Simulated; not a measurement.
# C4H5F: a spread of methods and bases

Aim: run C4H5F under a spread of inputs, and see what each costs and gives.

The runs use an electronic-structure code, Gaussian basis; the settings change from run to run.

**1. The geometry**

The structure was relaxed beforehand with PBE0-D4 in a triple-zeta def2 set.

SMILES `CCC#CF`, 10 atoms, charge 0, spin multiplicity 1.

Atoms are counted from 1 here; the program's logs count them from 0.

Bond lengths: C1–C2 1.525 Å, C1–H6 1.091 Å, C1–H7 1.091 Å, C1–H8 1.092 Å, C2–C3 1.457 Å, C2–H9 1.095 Å, C2–H10 1.095 Å, C3–C4 1.195 Å, C4–F5 1.277 Å. Angles: C2–C1–H6 110.8°, C2–C1–H7 110.8°, C2–C1–H8 110.4°, H6–C1–H7 107.9°, H6–C1–H8 108.4°, H7–C1–H8 108.4°, C1–C2–C3 112.9°, C1–C2–H9 109.9°, C1–C2–H10 109.9°, C3–C2–H9 108.9°, C3–C2–H10 108.9°, H9–C2–H10 106.2°, C2–C3–C4 178.6°, C3–C4–F5 179.5°.

**2. B2PLYP/aug-cc-pVDZ**

Options: coordinates scaled by 1.05, the search for lower states set to full.

in.yaml reads:

```yaml
crystal:
  periodic: [false, false, false]
  atoms:
    - {symbol: C, position_ang: [-0.607065, -1.054900, 0.706171]}
    - {symbol: C, position_ang: [0.577969, 0.003251, 0.502207]}
    - {symbol: C, position_ang: [0.382925, 0.885608, -0.732576]}
    - {symbol: C, position_ang: [0.197394, 1.594688, -1.750836]}
    - {symbol: F, position_ang: [0.008172, 2.357543, -2.837023]}
    - {symbol: H, position_ang: [-1.613233, -0.520921, 0.830669]}
    - {symbol: H, position_ang: [-0.688334, -1.754821, -0.197443]}
    - {symbol: H, position_ang: [-0.418072, -1.691829, 1.640578]}
    - {symbol: H, position_ang: [0.665117, 0.675745, 1.430375]}
    - {symbol: H, position_ang: [1.582381, -0.548229, 0.410820]}
basis:
  gaussian: {orbitals: aug-cc-pVDZ}
hamiltonian: {xc: {name: B2PLYP}}
scf: {lower_state_search: full}
```

Started as:

```
$ dft run in.yaml --threads 2 --pin off --events-out ev --progress --plain --max-ram 4352MiB
```

Output:

```text
Functional definition: B2PLYP
  name "B2PLYP"
  cite "Grimme, J. Chem. Phys. 124, 034108 (2006) doi:10.1063/1.2148954"
  cite "Becke, Phys. Rev. A 38, 3098 (1988) doi:10.1103/PhysRevA.38.3098"
  cite "Lee, Yang & Parr, Phys. Rev. B 37, 785 (1988) doi:10.1103/PhysRevB.37.785"
  parameter a = 0.53
  parameter c = 0.27
  exchange = (1 - a)*b88_x + a*exact_x
  correlation = (1 - c)*lyp_c + c*(mp2_os + mp2_ss)
1583 factors; integrals over basis functions are off by at most 8.1e-4 eV
mean field evaluation 1: about -6925.1716 eV, gradient 4.6e1 eV
mean field evaluation 2: about -6925.1815 eV, gradient 4.6e1 eV
mean field evaluation 4: about -6930.2239 eV, gradient 1.2e1 eV
mean field evaluation 8: about -6930.5655 eV, gradient 6.6e-1 eV
mean field evaluation 16: about -6930.5667 eV, gradient 5.4e-4 eV
mean field -6930.56667479 eV, -254.6936275916 hartree, gradient 2.4e-6 eV, S^2 0.000000; 0 other end points of the search recorded, 0 dependent functions left out
5 core orbitals not correlated: weight in the atoms' cores, before any rotation towards them, 1.000 or more for the frozen orbitals, at most 0.000 for the correlated occupied ones
reference -6930.56688174 eV, -254.6936351969 hartree; 14, 14 occupied and 141, 141 virtual orbitals, 1583 factors
second order -25.94381413 eV of doubles, -0.00000000 eV of singles
Total energy: -6937.57171156 eV, -254.9510579447 hartree
```

It took 7.5 s on 2 threads of Arm Neoverse V1, shared host.

**3. wB97X-V/cc-pVDZ**

This run has relativity set to scalar, high accuracy, the search for lower states set to full.

in.yaml reads:

```yaml
crystal:
  periodic: [false, false, false]
  atoms:
    - {symbol: C, position_ang: [-0.578157, -1.004666, 0.672544]}
    - {symbol: C, position_ang: [0.550447, 0.003097, 0.478292]}
    - {symbol: C, position_ang: [0.364691, 0.843436, -0.697691]}
    - {symbol: C, position_ang: [0.187994, 1.518750, -1.667463]}
    - {symbol: F, position_ang: [0.007783, 2.245279, -2.701927]}
    - {symbol: H, position_ang: [-1.536413, -0.496115, 0.791113]}
    - {symbol: H, position_ang: [-0.655556, -1.671258, -0.188041]}
    - {symbol: H, position_ang: [-0.398164, -1.611266, 1.562455]}
    - {symbol: H, position_ang: [0.633445, 0.643566, 1.362261]}
    - {symbol: H, position_ang: [1.507029, -0.522123, 0.391257]}
basis:
  gaussian: {orbitals: cc-pVDZ}
hamiltonian: {xc: {name: wB97X-V}, pseudopotentials: {relativity: scalar}}
accuracy: high
scf: {lower_state_search: full}
output: {forces: true}
```

Same command.

Output, cut to the lines that bear on the results:

```text
Functional definition: wB97X-V
  name "wB97X-V"
  cite "Mardirossian & Head-Gordon, Phys. Chem. Chem. Phys. 16, 9904 (2014) doi:10.1039/C3CP54374A"
  cite "Becke, J. Chem. Phys. 107, 8554 (1997) doi:10.1063/1.475007"
  cite "Vydrov & Van Voorhis, J. Chem. Phys. 133, 244103 (2010) doi:10.1063/1.3521275"
[...]
      + integral(e_c_pw_opposite_spin*poly(b97_u_opposite, cos0, cos1)) + vv10(b, c)
2180 factors; integrals over basis functions are off by at most 5.0e-9 eV
380 factors; integrals over basis functions are off by at most 2.1e-9 eV
[...]
mean field -6945.61733530 eV, -255.2467291639 hartree, gradient 1.5e-8 eV, S^2 0.000000; 0 other end points of the search recorded, 0 dependent functions left out
[...]
reference -6945.61733516 eV, -255.2467291585 hartree; 19, 19 occupied and 76, 76 virtual orbitals, 2180 factors
Total energy: -6945.61733516 eV, -255.2467291585 hartree
Relativity: scalar
Atom 0 at    -0.578157    -1.004666     0.672544 Å, force     0.101200     0.079932    -0.004816 eV/Å
Atom 1 at     0.550447     0.003097     0.478292 Å, force    -0.021372    -0.197531     0.217554 eV/Å
Atom 2 at     0.364691     0.843436    -0.697691 Å, force     0.084443    -0.312857     0.451706 eV/Å
Atom 3 at     0.187994     1.518750    -1.667463 Å, force    -0.038490     0.145671    -0.209595 eV/Å
Atom 4 at     0.007783     2.245279    -2.701927 Å, force    -0.124680     0.493585    -0.704713 eV/Å
Atom 5 at    -1.536413    -0.496115     0.791113 Å, force    -0.316746     0.162705     0.039008 eV/Å
Atom 6 at    -0.655556    -1.671258    -0.188041 Å, force    -0.029325    -0.220768    -0.280491 eV/Å
Atom 7 at    -0.398164    -1.611266     1.562455 Å, force     0.049853    -0.189925     0.272968 eV/Å
Atom 8 at     0.633445     0.643566     1.362261 Å, force     0.027486     0.179430     0.242428 eV/Å
Atom 9 at     1.507029    -0.522123     0.391257 Å, force     0.267630    -0.140242    -0.024049 eV/Å
Dipole moment:     0.017287    -0.148652     0.193992 e Å
```

Run time: 45 s. Hardware: 2 threads of Arm Neoverse V1, shared host; peak memory 0.52 GiB.

Largest force 0.869 eV/Å, dipole 1.18 D.

**4. wB97M-V/x2c-TZVPPall**

Edit in.yaml of step 3 so:

```diff
@@ -14,6 +14,4 @@
 basis:
-  gaussian: {orbitals: cc-pVDZ}
-hamiltonian: {xc: {name: wB97X-V}, pseudopotentials: {relativity: scalar}}
-accuracy: high
-scf: {lower_state_search: full}
+  gaussian: {orbitals: x2c-TZVPPall}
+hamiltonian: {xc: {name: wB97M-V}}
 output: {forces: true}
```

Same command.

Output, cut to the lines that bear on the results:

```text
Functional definition: wB97M-V
  name "wB97M-V"
  cite "Mardirossian & Head-Gordon, J. Chem. Phys. 144, 214110 (2016) doi:10.1063/1.4952647"
  cite "Becke, J. Chem. Phys. 107, 8554 (1997) doi:10.1063/1.475007"
  cite "Vydrov & Van Voorhis, J. Chem. Phys. 133, 244103 (2010) doi:10.1063/1.3521275"
  # Of w^i u^j: cxij and so on, Table III.
[...]
  gx(w, u) = 1 - cx + cx01*u + cx10*w
  gss(w, u) = css00 + css04*u^4 + css10*w + css20*w^2 + css43*w^4*u^3
  gos(w, u) = cos00 + cos10*w + (cos20 + cos21*u)*w^2 + (cos60 + cos61*u)*w^6
[...]
      + integral(e_c_pw_mod_opposite_spin*gos(b97_w_opposite, b97_u_opposite)) + vv10(b, c)
1171 factors; their error is unknown
288 factors; integrals over basis functions are off by at most 1.1e-5 eV
[...]
Relativity: scalar
Atom 0 at    -0.578157    -1.004666     0.672544 Å, force    -0.132015    -0.118899     0.024009 eV/Å
Atom 1 at     0.550447     0.003097     0.478292 Å, force     0.229501    -0.093094     0.317859 eV/Å
Atom 2 at     0.364691     0.843436    -0.697691 Å, force    -0.088391     0.307757    -0.448926 eV/Å
Atom 3 at     0.187994     1.518750    -1.667463 Å, force     0.098682    -0.399575     0.568449 eV/Å
Atom 4 at     0.007783     2.245279    -2.701927 Å, force    -0.061813     0.252751    -0.358997 eV/Å
Atom 5 at    -1.536413    -0.496115     0.791113 Å, force     0.074339    -0.037267    -0.009906 eV/Å
Atom 6 at    -0.655556    -1.671258    -0.188041 Å, force     0.007010     0.052521     0.064919 eV/Å
Atom 7 at    -0.398164    -1.611266     1.562455 Å, force    -0.020084     0.048306    -0.075859 eV/Å
Atom 8 at     0.633445     0.643566     1.362261 Å, force    -0.010193    -0.064564    -0.089257 eV/Å
Atom 9 at     1.507029    -0.522123     0.391257 Å, force    -0.097037     0.052064     0.007710 eV/Å
Dipole moment:     0.020787    -0.166696     0.218804 e Å
```

It took 15 s on 2 threads of Arm Neoverse V1, shared host; peak memory 0.63 GiB.

Largest force 0.702 eV/Å, dipole 1.32 D.

**5. RPBE/6-31++G****

Set apart from the defaults: multiplicity 3.

Edit in.yaml of step 4 so:

```diff
@@ -14,4 +14,4 @@
 basis:
-  gaussian: {orbitals: x2c-TZVPPall}
-hamiltonian: {xc: {name: wB97M-V}}
-output: {forces: true}
+  gaussian: {orbitals: "6-31++G**"}
+magnetization: {spin_polarized: true, initial_magnetization: 2}
+hamiltonian: {xc: {name: RPBE}}
```

The command is unchanged.

Output, cut to the lines that bear on the results:

```text
Functional definition: RPBE
  name "RPBE"
  cite "Hammer, Hansen & Nørskov, Phys. Rev. B 59, 7413 (1999) doi:10.1103/PhysRevB.59.7413"
  cite "Perdew, Burke & Ernzerhof, Phys. Rev. Lett. 77, 3865 (1996) doi:10.1103/PhysRevLett.77.3865"
[...]
1228 factors; their error is unknown
[...]
a density is far from that of the atoms, so the factors are made again for it
1160 factors; integrals over basis functions are off by at most 9.8e-4 eV
[...]
mean field -6938.34825488 eV, -254.9795953856 hartree, gradient 3.3e-6 eV, S^2 2.002892; 0 other end points of the search recorded, 0 dependent functions left out
reference -6938.34830879 eV, -254.9795973666 hartree; 20, 18 occupied and 105, 107 virtual orbitals, 1160 factors
Total energy: -6938.34830879 eV, -254.9795973666 hartree
```

Wall time 1.8 min (2 threads of Arm Neoverse V1, shared host).

⟨S²⟩ 2.003.

**6. B97M-V/aug-cc-pVDZ**

Set apart from the defaults: high accuracy.

Edit in.yaml of step 5 so:

```diff
@@ -14,4 +14,5 @@
 basis:
-  gaussian: {orbitals: "6-31++G**"}
-magnetization: {spin_polarized: true, initial_magnetization: 2}
-hamiltonian: {xc: {name: RPBE}}
+  gaussian: {orbitals: aug-cc-pVDZ}
+hamiltonian: {xc: {name: B97M-V}}
+accuracy: high
+output: {forces: true}
```

The command is unchanged.

Output, cut to the lines that bear on the results:

```text
Functional definition: B97M-V
  name "B97M-V"
  cite "Mardirossian & Head-Gordon, J. Chem. Phys. 142, 074111 (2015) doi:10.1063/1.4907719"
  cite "Becke, J. Chem. Phys. 107, 8554 (1997) doi:10.1063/1.475007"
  cite "Vydrov & Van Voorhis, J. Chem. Phys. 133, 244103 (2010) doi:10.1063/1.3521275"
  # Of w^i u^j: cxij and so on, Table III.
[...]
  gx(w, u) = cx00 + cx01*u + cx02*u^2 + (cx10 + cx11*u)*w
  gss(w, u) = css00 + css02*u^2 + css10*w + (css32*w^3 + css42*w^4)*u^2
  gos(w, u) = cos00 + cos01*u + cos03*u^3 + cos10*w + cos32*w^3*u^2
[...]
      + integral(e_c_pw_mod_opposite_spin*gos(b97_w_opposite, b97_u_opposite)) + vv10(b, c)
3047 factors; integrals over basis functions are off by at most 3.1e-9 eV
[...]
mean field -6943.61257461 eV, -255.1730555673 hartree, gradient 5.4e-8 eV, S^2 0.000000; 0 other end points of the search recorded, 0 dependent functions left out
[...]
Atom 0 at    -0.578157    -1.004666     0.672544 Å, force     0.036871     0.026673     0.001232 eV/Å
Atom 1 at     0.550447     0.003097     0.478292 Å, force    -0.047955     0.014515    -0.060959 eV/Å
Atom 2 at     0.364691     0.843436    -0.697691 Å, force     0.163094    -0.514860     0.764988 eV/Å
Atom 3 at     0.187994     1.518750    -1.667463 Å, force    -0.090043     0.234699    -0.362877 eV/Å
Atom 4 at     0.007783     2.245279    -2.701927 Å, force    -0.069498     0.295779    -0.417571 eV/Å
Atom 5 at    -1.536413    -0.496115     0.791113 Å, force    -0.047115     0.019302     0.005558 eV/Å
Atom 6 at    -0.655556    -1.671258    -0.188041 Å, force    -0.007797    -0.033180    -0.038156 eV/Å
Atom 7 at    -0.398164    -1.611266     1.562455 Å, force     0.003490    -0.030117     0.039463 eV/Å
Atom 8 at     0.633445     0.643566     1.362261 Å, force     0.010955     0.017929     0.054524 eV/Å
Atom 9 at     1.507029    -0.522123     0.391257 Å, force     0.047997    -0.030741     0.013799 eV/Å
Dipole moment:     0.023324    -0.161732     0.215127 e Å
```

Wall time 74 s (2 threads of Arm Neoverse V1, shared host); peak memory 0.91 GiB.

Largest force 0.936 eV/Å, dipole 1.30 D.

[end of part 1 of 2]
